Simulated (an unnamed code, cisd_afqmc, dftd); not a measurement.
System: P$_{2}$, charge 0, singlet. P2 (phosphanylidynephosphane, SMILES P#P).
B3LYP-D3(BJ)/def2-TZVP minimum from the unnamed code:
```xyz
2

P      0.0000     0.0000    -0.9447
P      0.0000     0.0000     0.9447
```
Charge 0, spin multiplicity 1.

Quantity: enthalpy of formation at 298 K (by atomisation, with harmonic B3LYP-D3(BJ) thermal terms and the atoms' measured values of the G2/97 table; no spin-orbit terms), in kJ/mol. UHF or UKS for unpaired electrons; spin-orbit terms are left out. Correlated methods leave the cores frozen. Rows without X2C or -DK are non-relativistic. AFQMC is phaseless with a CISD trial state; ± is one standard error, without the phaseless bias. Outlying blocks are dropped, and bars are widened where a walk drifts. Over all cases where full CI ran beside it in this data, AFQMC minus full CI had a median of +0.1 mEh and passed +0.4 mEh in a tenth of the cases. CBS(X,Y): correlation extrapolated as X^-3, Hartree-Fock from the larger set (Q,5: extrapolated as (X+1)exp(-9√X)). A bracket is a step between two methods taken in the basis named. The functionals are non-relativistic, so their misses hold any scalar relativity. Double hybrids freeze cores in their MP2 part. 'core' is core correlation in cc-pwCVTZ (1s frozen past Ne), 'X2C' scalar relativity in cc-pVTZ-DK, both at CCSD(T). The restricted determinant of P2 (P#P, singlet) is unstable towards broken spin symmetry in at least one set run.

Measured: 34.3 kcal/mol, 143.5 kJ/mol (G2/97 table in ASE (Curtiss et al.)).

```json
[
 {"level": "HF/cc-pV(D+d)Z", "program": "unnamed code", "enthalpy of formation at 298 K (kJ/mol)": "492.1", "error against that value": "348.6"},
 {"level": "PBE-D3(BJ)/def2-TZVPD", "program": "unnamed code + dftd3", "enthalpy of formation at 298 K (kJ/mol)": "119.5", "error against that value": "-24.0"},
 {"level": "B3LYP-D3(BJ)/def2-TZVPD", "program": "unnamed code + dftd3", "enthalpy of formation at 298 K (kJ/mol)": "139.0", "error against that value": "-4.5"},
 {"level": "B2PLYP/def2-TZVPD", "program": "unnamed code", "enthalpy of formation at 298 K (kJ/mol)": "151.1", "error against that value": "7.6"},
 {"level": "B2GP-PLYP/def2-TZVPD", "program": "unnamed code", "enthalpy of formation at 298 K (kJ/mol)": "162.4", "error against that value": "18.9"},
 {"level": "CCSD/cc-pV(D+d)Z", "program": "unnamed code", "enthalpy of formation at 298 K (kJ/mol)": "282.0", "error against that value": "138.5"},
 {"level": "CCSD/cc-pV(T+d)Z", "program": "unnamed code", "enthalpy of formation at 298 K (kJ/mol)": "231.0", "error against that value": "87.5"},
 {"level": "AFQMC/CISD/cc-pV(D+d)Z", "program": "cisd_afqmc", "enthalpy of formation at 298 K (kJ/mol)": "247.5 ± 1.4", "error against that value": "104.0"},
 {"level": "AFQMC/CISD/cc-pV(T+d)Z", "program": "cisd_afqmc", "enthalpy of formation at 298 K (kJ/mol)": "192.5 ± 1.2", "error against that value": "49.0"},
 {"level": "CCSD(T)/CBS(cc-pV(Q+d)Z,cc-pV(5+d)Z) + [AFQMC/CISD - CCSD(T)]/cc-pV(D+d)Z + core + X2C", "program": "unnamed code + cisd_afqmc", "enthalpy of formation at 298 K (kJ/mol)": "144.2 ± 1.4", "error against that value": "0.7"},
 {"level": "CCSD(T)/CBS(cc-pV(Q+d)Z,cc-pV(5+d)Z) + [CCSDT(Q) - CCSD(T)]/cc-pV(5+d)Z + [CCSDTQ - CCSDT(Q)]/cc-pV(D+d)Z + core + X2C", "program": "unnamed code", "enthalpy of formation at 298 K (kJ/mol)": "144.0", "error against that value": "0.5"}
]
```
